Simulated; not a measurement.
# AlPH (quartet): one geometry, many settings

What do other methods and options give for AlPH (quartet) at this geometry, and how long do they take?

Method: the settings change from run to run; program: unnamed code, Gaussian basis.

10 further runs of the same task are left out: 5 that didn't finish, 5 set aside as unsound or not needed.

## 1. The geometry

The geometry is a PBE0/def2-TZVP stationary point (not a proven minimum).

3 atoms, charge 0, spin multiplicity 4.

Atoms are counted from 1 here; the program's logs count them from 0.

Bond lengths: Al1–P2 2.386 Å, Al1–H3 1.614 Å. Angles: P2–Al1–H3 114.3°.

## 2. CCSD(T) on ROHF/6-31G

in.yaml

```yaml
crystal:
  periodic: [false, false, false]
  atoms:
    - {symbol: Al, position_ang: [0.000000, -0.107696, 1.237712]}
    - {symbol: P, position_ang: [0.000000, 0.051009, -1.143237]}
    - {symbol: H, position_ang: [0.000000, 1.315423, 1.999097]}
basis:
  gaussian: {orbitals: 6-31G}
magnetization: {spin_polarized: false, initial_magnetization: 3}
correlation: {method: ccsd_t, electrons: outside_noble_gas}
scf: {lower_state_search: off}
output: {forces: true}
```

Launch:

```sh
$ dft run in.yaml --threads 1 --pin off --events-out ev --progress --plain --max-ram 2393MiB
```

The log of the run, cut to the lines that bear on the results:

```text
Functional definition: HF
  name "HF"
  cite "Fock, Z. Phys. 61, 126 (1930) doi:10.1007/BF01340294"
  parent pbe
[...]
310 factors; integrals over basis functions are off by at most 1.5e-4 eV
[...]
mean field -15867.43213776 eV, -583.1173757309 hartree, gradient 5.5e-6 eV, S^2 3.750000; 0 other end points of the search recorded, 0 dependent functions left out
10 core orbitals not correlated: weight in the atoms' cores, before any rotation towards them, 1.000 or more for the frozen orbitals, at most 0.000 for the correlated occupied ones
reference -15867.43213776 eV, -583.1173757309 hartree; 6, 3 occupied and 12, 15 virtual orbitals, 310 factors
second order -1.30680762 eV of doubles, -0.03880593 eV of singles
cycle   1  -1.66826198 eV  change   -3.2e-1 eV  update   6.4e-2
[...]
cycle  15  -1.86895347 eV  change   -1.1e-6 eV  update   7.2e-7
perturbative correction -0.03988684 eV, -0.0014658143 hartree
[...]
Total energy: -15869.34097807 eV, -583.1875243185 hartree
Atom 0 at     0.000000    -0.107696     1.237712 Å, force     0.000000    -0.557574     0.882910 eV/Å
Atom 1 at     0.000000     0.051009    -1.143237 Å, force     0.000000     0.084991    -1.118260 eV/Å
Atom 2 at     0.000000     1.315423     1.999097 Å, force     0.000000     0.472583     0.235350 eV/Å
Dipole moment:     0.000000    -0.134253     0.230863 e Å
Checks for a lower state left out: starts, cluster_reference, orbital_swaps, neighbouring_geometries, increment
```

Wall time 0.69 s (1 thread of Arm Neoverse V1, shared host).

From the report: correlation -1.9088 eV; T1 0.028; largest double amplitude 0.04.

## 3. HF/6-31G

in.yaml, as its differences from that of step 2:

```diff
@@ -9,4 +9,3 @@
 magnetization: {spin_polarized: false, initial_magnetization: 3}
-correlation: {method: ccsd_t, electrons: outside_noble_gas}
-scf: {lower_state_search: off}
-output: {forces: true}
+hamiltonian: {xc: hf}
+output: {orbitals: {seedname: orbitals}}
```

The command is unchanged.

The log of the run:

```text
Functional definition: HF
  name "HF"
  cite "Fock, Z. Phys. 61, 126 (1930) doi:10.1007/BF01340294"
  parent pbe
  exchange = exact_x
  correlation = 0
310 factors; integrals over basis functions are off by at most 1.5e-4 eV
mean field evaluation 1: about -15866.7635 eV, gradient 6.2e0 eV
mean field evaluation 2: about -15866.7668 eV, gradient 6.2e0 eV
mean field evaluation 4: about -15867.4127 eV, gradient 7.6e-1 eV
mean field evaluation 8: about -15867.4321 eV, gradient 2.5e-3 eV
mean field evaluation 16: about -15864.7346 eV, gradient 5.9e0 eV
mean field -15867.43213776 eV, -583.1173757309 hartree, gradient 2.0e-5 eV, S^2 3.750000; 1 other end points of the search recorded, 0 dependent functions left out
reference -15867.43213776 eV, -583.1173757309 hartree; 16, 13 occupied and 12, 15 virtual orbitals, 310 factors
Total energy: -15867.43213776 eV, -583.1173757309 hartree
```

It took 0.24 s on 1 thread of Arm Neoverse V1, shared host.

## 4. HF/def2-mTZVP

in.yaml, as its differences from that of step 3:

```diff
@@ -7,5 +7,5 @@
 basis:
-  gaussian: {orbitals: 6-31G}
-magnetization: {spin_polarized: false, initial_magnetization: 3}
+  gaussian: {orbitals: def2-mTZVP}
+magnetization: {spin_polarized: true, initial_magnetization: 3}
 hamiltonian: {xc: hf}
-output: {orbitals: {seedname: orbitals}}
+output: {forces: true, orbitals: {seedname: orbitals}}
```

The command is unchanged.

The log of the run, cut to the lines that bear on the results:

```text
Functional definition: HF
  name "HF"
  cite "Fock, Z. Phys. 61, 126 (1930) doi:10.1007/BF01340294"
  parent pbe
[...]
402 factors; integrals over basis functions are off by at most 6.9e-4 eV
[...]
mean field -15869.26868289 eV, -583.1848675196 hartree, gradient 2.4e-5 eV, S^2 3.767258; 3 other end points of the search recorded, 0 dependent functions left out
[...]
reference -15869.26868289 eV, -583.1848675196 hartree; 16, 13 occupied and 31, 34 virtual orbitals, 402 factors
Total energy: -15869.26868289 eV, -583.1848675196 hartree
Atom 0 at     0.000000    -0.107696     1.237712 Å, force    -0.000000     0.239231     0.175503 eV/Å
Atom 1 at     0.000000     0.051009    -1.143237 Å, force    -0.000000    -0.023943    -0.112981 eV/Å
Atom 2 at     0.000000     1.315423     1.999097 Å, force    -0.000000    -0.215288    -0.062522 eV/Å
Dipole moment:    -0.000000    -0.202684     0.315574 e Å
```

Run time: 0.81 s. Hardware: 1 thread of Arm Neoverse V1, shared host.

From the report: ⟨S²⟩ of the determinant 3.767 (pure quartet: 3.75).

## 5. MRCISD+Q(5,5)/cc-pVDZ

in.yaml

```yaml
crystal:
  periodic: [false, false, false]
  atoms:
    - {symbol: Al, position_ang: [0.000000, -0.107696, 1.237712]}
    - {symbol: P, position_ang: [0.000000, 0.051009, -1.143237]}
    - {symbol: H, position_ang: [0.000000, 1.315423, 1.999097]}
basis:
  gaussian: {orbitals: cc-pVDZ, fitting: {mean_field: def2-universal-jkfit}}
magnetization: {spin_polarized: false, initial_magnetization: 3}
correlation: {method: fic_mrcisd_q, electrons: outside_noble_gas, active_space: {window: {electrons: 5, orbitals: 5}}}
```

The command is unchanged.

The log of the run, cut to the lines that bear on the results:

```text
Functional definition: HF
  name "HF"
  cite "Fock, Z. Phys. 61, 126 (1930) doi:10.1007/BF01340294"
  parent pbe
[...]
274 factors; integrals over basis functions are off by at most 4.2e-1 eV
[...]
mean field -15869.16848369 eV, -583.1811852667 hartree, gradient 1.9e-6 eV, S^2 3.750000; 2 other end points of the search recorded, 0 dependent functions left out
reference -15869.16848369 eV, -583.1811852667 hartree; 16, 13 occupied and 25, 28 virtual orbitals, 274 factors
state -15869.55255290 eV, -583.1952995501 hartree
contracted CI cycle   1: correlation 0.00000000 eV, 0.0000000000 hartree, residual 1.28e1 eV
contracted CI cycle   2: correlation -3.53754000 eV, -0.1300021971 hartree, residual 2.02e0 eV
contracted CI cycle   3: correlation -3.65008554 eV, -0.1341381696 hartree, residual 6.15e-1 eV
contracted CI cycle   4: correlation -3.66114621 eV, -0.1345446415 hartree, residual 2.24e-1 eV
[...]
contracted CI cycle   5: correlation -3.74753499 eV, -0.1377193706 hartree, residual 7.15e-2 eV
contracted CI cycle   6: correlation -3.74767192 eV, -0.1377244027 hartree, residual 2.51e-2 eV
contracted CI cycle   7: correlation -3.74769040 eV, -0.1377250820 hartree, residual 9.34e-3 eV
contracted CI cycle   8: correlation -3.74769298 eV, -0.1377251768 hartree, residual 3.60e-3 eV
contracted CI cycle   9: correlation -3.74769338 eV, -0.1377251914 hartree, residual 1.34e-3 eV
state -15869.46684693 eV, -583.1921499137 hartree; corrected -15873.57862020 eV, -583.3432547945 hartree
state -15869.46684693 eV, -583.1921499137 hartree; corrected -15873.57862020 eV, -583.3432547945 hartree
the orbitals are reached from a further start. From the first start the search ends at -15869.55254977 eV, -583.1952994350 hartree
WARN: the results are in doubt because another end's mean lies 0.086 eV lower, and its corrected mean 0.005 eV higher
Total energy: -15873.57862020 eV, -583.3432547945 hartree
In doubt: another end's mean lies 0.086 eV lower, and its corrected mean 0.005 eV higher
```

Wall time 1.6 s (1 thread of Arm Neoverse V1, shared host).

From the report: 17 determinants; active occupations 1.98, 1.00, 1.00, 1.00, 0.02. Mind the lines of doubt at the end of the log.

## 6. HF/6-31++G**

in.yaml

```yaml
crystal:
  periodic: [false, false, false]
  atoms:
    - {symbol: Al, position_ang: [0.000000, -0.107696, 1.237712]}
    - {symbol: P, position_ang: [0.000000, 0.051009, -1.143237]}
    - {symbol: H, position_ang: [0.000000, 1.315423, 1.999097]}
basis:
  gaussian: {orbitals: "6-31++G**"}
magnetization: {spin_polarized: false, initial_magnetization: 3}
hamiltonian: {xc: hf}
accuracy: high
output: {orbitals: {seedname: orbitals}}
```

Same command.

The log of the run:

```text
Functional definition: HF
  name "HF"
  cite "Fock, Z. Phys. 61, 126 (1930) doi:10.1007/BF01340294"
  parent pbe
  exchange = exact_x
  correlation = 0
892 factors; integrals over basis functions are off by at most 4.1e-9 eV
mean field evaluation 1: about -15867.3731 eV, gradient 7.2e0 eV
mean field evaluation 2: about -15867.3965 eV, gradient 7.3e0 eV
mean field evaluation 4: about -15868.2747 eV, gradient 1.1e0 eV
mean field evaluation 8: about -15868.3052 eV, gradient 1.7e-1 eV
mean field evaluation 16: about -15868.3069 eV, gradient 2.7e-8 eV
mean field evaluation 32: about -15866.8894 eV, gradient 3.6e0 eV
mean field -15868.30690602 eV, -583.1495228716 hartree, gradient 2.8e-8 eV, S^2 3.750000; 2 other end points of the search recorded, 0 dependent functions left out
reference -15868.30690602 eV, -583.1495228716 hartree; 16, 13 occupied and 36, 39 virtual orbitals, 892 factors
Total energy: -15868.30690602 eV, -583.1495228716 hartree
```

Run time: 0.99 s. Hardware: 1 thread of Arm Neoverse V1, shared host.

## 7. CCSDT(Q) on UHF/6-31G*

in.yaml

```yaml
crystal:
  periodic: [false, false, false]
  atoms:
    - {symbol: Al, position_ang: [0.000000, -0.107696, 1.237712]}
    - {symbol: P, position_ang: [0.000000, 0.051009, -1.143237]}
    - {symbol: H, position_ang: [0.000000, 1.315423, 1.999097]}
basis:
  gaussian: {orbitals: "6-31G*"}
magnetization: {spin_polarized: true, initial_magnetization: 3}
correlation: {method: ccsdt_q, electrons: outside_noble_gas}
output: {forces: true}
```

Same command.

The log of the run, cut to the lines that bear on the results:

```text
Functional definition: HF
  name "HF"
  cite "Fock, Z. Phys. 61, 126 (1930) doi:10.1007/BF01340294"
  parent pbe
[...]
655 factors; integrals over basis functions are off by at most 1.9e-7 eV
[...]
mean field -15868.39052731 eV, -583.1525958972 hartree, gradient 1.3e-6 eV, S^2 3.767682; 4 other end points of the search recorded, 0 dependent functions left out
determinant -15868.39052731 eV, -583.1525958972 hartree, with singles and doubles -15872.00355615 eV, -583.2853722582 hartree
determinant -15866.67739697 eV, -583.0896395185 hartree, with singles and doubles -15870.42109310 eV, -583.2272178135 hartree
determinant -15866.22909150 eV, -583.0731645964 hartree, with singles and doubles -15870.11517220 eV, -583.2159754279 hartree
10 core orbitals not correlated: weight in the atoms' cores, before any rotation towards them, 1.000 or more for the frozen orbitals, at most 0.000 for the correlated occupied ones
reference -15868.39052731 eV, -583.1525958972 hartree; 6, 3 occupied and 24, 27 virtual orbitals, 655 factors
second order -2.81660987 eV of doubles, -0.00000000 eV of singles
cycle   1  -3.35498272 eV  change   -5.4e-1 eV  update   7.3e-2
[...]
cycle  20  -3.75135573 eV  change   -1.3e-8 eV  update   4.9e-7
perturbative correction -0.00535861 eV, -0.0001969253 hartree
[...]
Total energy: -15872.14724165 eV, -583.2906526030 hartree
Atom 0 at     0.000000    -0.107696     1.237712 Å, force     0.000000    -0.167643     0.095651 eV/Å
Atom 1 at     0.000000     0.051009    -1.143237 Å, force     0.000000     0.013981    -0.173858 eV/Å
Atom 2 at     0.000000     1.315423     1.999097 Å, force     0.000000     0.153661     0.078207 eV/Å
Dipole moment:     0.000000    -0.091694     0.145687 e Å
```

Wall time 54 s (1 thread of Arm Neoverse V1, shared host); peak memory 0.66 GiB.

From the report: ⟨S²⟩ of the determinant 3.768 (pure quartet: 3.75); correlation -3.7567 eV; T1 0.027; largest double amplitude 0.04.

## 8. All runs side by side

Where basis and cores are those of an earlier FCI/6-31G run (-15869.3586 eV), and the state is the same kind, the miss against it is given. † marks a result that the program doubts.

| level | correlated | functions | energy (eV) | from FCI (meV) | time |
| --- | --- | --- | --- | --- | --- |
| CCSD(T) on ROHF/6-31G | outside noble gas | 28 | -15869.3410 | 17.6 | 0.69 s |
| HF/6-31G |  | 28 | -15867.4321 | 1926.4 | 0.24 s |
| HF/def2-mTZVP |  | 47 | -15869.2687 |  | 0.81 s |
| MRCISD+Q(5,5)/cc-pVDZ † | outside noble gas | 41 | -15873.5786 |  | 1.6 s |
| HF/6-31++G** |  | 52 | -15868.3069 |  | 0.99 s |
| CCSDT(Q) on UHF/6-31G* | outside noble gas | 40 | -15872.1472 |  | 54 s |

## 9. Results

```
quantity                         value
    runs                             6
quickest              HF/6-31G, 0.24 s
 slowest  CCSDT(Q) on UHF/6-31G*, 54 s
```

In words: Total energies in different bases, with other cores or another treatment of relativity can't be set against each other. CCSDT(Q) on UHF/6-31G* took 225 times as long as HF/6-31G; the jobs differ in more than the method. Hartree-Fock, CASSCF and CASCI lack dynamic correlation by design.
